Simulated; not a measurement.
# Anisole (C7H8O): up Jacob's ladder to CCSD(T)

How much do the methods differ for anisole (C7H8O)? The plan is to run it at one geometry with functionals of several rungs and with coupled cluster. The yardstick is the atomisation energy at the CCSD(T) limit.

Method: functionals in def2-TZVPP, the program's frozen cores in correlated methods; program: unnamed code, Gaussian basis.

The runs, in order: LDA (SPW92), PBE-D4, revPBE-D4, BLYP-D4, r2SCAN-D4, B97M-V, PBE0-D4, B3LYP-D4, r2SCANh-D4, r2SCAN0-D4, HSE06-D4, BHLYP-D4, CAM-B3LYP-D4, LC-ωPBE, ωB97X-V, ωB97M-V, B2PLYP, PBE-QIDH; CCSD(T)/def2-SVP; CCSD(T)/def2-TZVPP; MP2/def2-QZVPP; extrapolation to the limit; RPA on PBE.

### 1 Structure used throughout

An earlier PBE0-D4 in a triple-zeta def2 set relaxation fixed the geometry.

16 atoms, charge 0, spin multiplicity 1.

Atoms are counted from 1 here; the program's logs count them from 0.

Bond lengths: C1–O2 1.405 Å, C1–H9 1.089 Å, C1–H10 1.096 Å, C1–H11 1.096 Å, O2–C3 1.353 Å, C3–C4 1.391 Å, C3–C8 1.394 Å, C4–C5 1.390 Å, C4–H12 1.082 Å, C5–C6 1.383 Å, C5–H13 1.084 Å, C6–C7 1.391 Å, C6–H14 1.083 Å, C7–C8 1.381 Å, C7–H15 1.084 Å, C8–H16 1.083 Å. Angles: O2–C1–H9 106.3°, O2–C1–H10 111.6°, O2–C1–H11 111.6°, H9–C1–H10 109.1°, H9–C1–H11 109.2°, H10–C1–H11 109.1°, C1–O2–C3 117.8°, O2–C3–C4 124.3°, O2–C3–C8 115.9°, C4–C3–C8 119.8°, C3–C4–C5 119.5°, C3–C4–H12 121.0°, C5–C4–H12 119.6°, C4–C5–C6 121.0°, C4–C5–H13 119.0°, C6–C5–H13 120.0°, C5–C6–C7 119.1°, C5–C6–H14 120.4° and more.

### 2 LDA

This LDA is Slater exchange with PW92 correlation.

in.yaml

```yaml
crystal:
  periodic: [false, false, false]
  atoms:
    - {symbol: C, position_ang: [2.042113, -1.703162, -0.242863]}
    - {symbol: O, position_ang: [0.846736, -1.584624, 0.486726]}
    - {symbol: C, position_ang: [0.081875, -0.489170, 0.272266]}
    - {symbol: C, position_ang: [0.401529, 0.526755, -0.622063]}
    - {symbol: C, position_ang: [-0.458866, 1.609215, -0.763123]}
    - {symbol: C, position_ang: [-1.627460, 1.690799, -0.027714]}
    - {symbol: C, position_ang: [-1.938506, 0.670114, 0.863887]}
    - {symbol: C, position_ang: [-1.094529, -0.412051, 1.015928]}
    - {symbol: H, position_ang: [2.500270, -2.639118, 0.072548]}
    - {symbol: H, position_ang: [2.728594, -0.876664, -0.028100]}
    - {symbol: H, position_ang: [1.853415, -1.740868, -1.321500]}
    - {symbol: H, position_ang: [1.309320, 0.486757, -1.208924]}
    - {symbol: H, position_ang: [-0.202088, 2.396937, -1.462599]}
    - {symbol: H, position_ang: [-2.291431, 2.538559, -0.144807]}
    - {symbol: H, position_ang: [-2.850656, 0.718591, 1.447963]}
    - {symbol: H, position_ang: [-1.323317, -1.214872, 1.706574]}
basis:
  gaussian: {orbitals: def2-TZVPP}
hamiltonian: {xc: lda}
output: {orbitals: {seedname: orbitals}}
```

Launch:

```console
dft run in.yaml --threads 2 --pin off --events-out ev --progress --plain --max-ram 32768MiB --backend cuda --devices 0, --max-vram 18GiB
```

After this run come: PBE-D4 (GGA); revPBE-D4 (GGA); BLYP-D4 (GGA); r2SCAN-D4 (meta-GGA); B97M-V (meta-GGA); B3LYP-D4 (hybrid); r2SCANh-D4 (hybrid); r2SCAN0-D4 (hybrid); HSE06-D4 (hybrid); BHLYP-D4 (hybrid); CAM-B3LYP-D4 (range-separated); LC-ωPBE (range-separated); ωB97X-V (range-separated); ωB97M-V (range-separated); B2PLYP (double hybrid); PBE-QIDH (double hybrid); CCSD(T) in def2-SVP; CCSD(T) in def2-TZVPP; MP2 in def2-QZVPP; RPA on PBE orbitals.

Q: Predict the results of all the runs planned. Wanted: atomisation energy, CCSD(T)/CBS; farthest beyond LDA; mean size of error, GGA; mean size of error, meta-GGA; mean size of error, hybrid; mean size of error, range-separated; mean size of error, double hybrid; gap, smallest and largest; T1 diagnostic.

As calculated:

| quantity | value |
| --- | --- |
| atomisation energy, CCSD(T)/CBS | 7326.9 kJ/mol |
| functionals within 36.6 kJ/mol (0.5 %) | r2SCANh-D4, LC-ωPBE, ωB97X-V, B2PLYP |
| farthest beyond LDA | PBE-D4 (+287.2 kJ/mol) |
| mean size of error, GGA | 142.1 kJ/mol |
| mean size of error, meta-GGA | 64.7 kJ/mol |
| mean size of error, hybrid | 97.1 kJ/mol |
| mean size of error, range-separated | 39.5 kJ/mol |
| mean size of error, double hybrid | 38.7 kJ/mol |
| gap, smallest and largest | 4.25 eV (LDA (SPW92)), 10.77 eV (LC-ωPBE) |
| T1 diagnostic | 0.0114 |
| triples share of the correlation energy | 4.7 % |

What this shows: LDA overbinds by 1196.0 kJ/mol (16 %). PBE-D4 misses by +287.2 kJ/mol. Double hybrids carry the basis error of their MP2 part in triple zeta, and no dispersion term here, so their miss is partly the set-up's. By mean error the best rung here is double hybrid (38.7 kJ/mol) and the worst beyond LDA is GGA (142.1 kJ/mol). The gap between the best rungs is small, so their order is not settled. Misses under about 36.6 kJ/mol are within the doubt on the reference itself, which lacks core-valence correlation, relativity and higher excitations. Hartree-Fock recovers 74 % of the binding; the rest is correlation. CCSD(T) in def2-SVP is off by -264.7 kJ/mol, worse than the median functional, from the basis alone. The gap grows from 4.3 to 10.8 eV across the functionals, mostly with the share of exact exchange. Against the measured enthalpy of formation, CCSD(T)/CBS is off by +24.0 kJ/mol and PBE-D4 by -263.2 kJ/mol. Left out at every level are anharmonicity, which would lower the calculated values a little, and the spin-orbit lowering of the C, O atoms, which would raise them a little; core-valence correlation, missing in the reference, would lower it. The restricted reference is unstable towards a spin-broken one.

**Sources of the measured values.**

From CRC Handbook of Chemistry and Physics, for the gas of C7H8O at 298.15 K: enthalpy of formation -67.9 kJ/mol.

Timing: 23 of the runs behind this (inputs of 16 atoms) needed 5.5 s to 4.5 min of wall time each (median 11 s), on one NVIDIA H100 GPU, with 2 threads of AMD EPYC 7R13. Among them: PBE-D4/def2-TZVPP single point, 5.5 s; r2SCAN0-D4/def2-TZVPP single point, 9.5 s; B3LYP-D4/def2-TZVPP single point, 11 s; PBE0-D4/def2-TZVPP single point, 12 s; CCSD(T)/def2-TZVPP single point, 17 s; PBE0-D4/def2-TZVP vibrational analysis, 4.5 min. The times give a sense of scale, and aren't a controlled comparison. The hosts and some GPUs were shared, so the times are rough. The program was a development build.
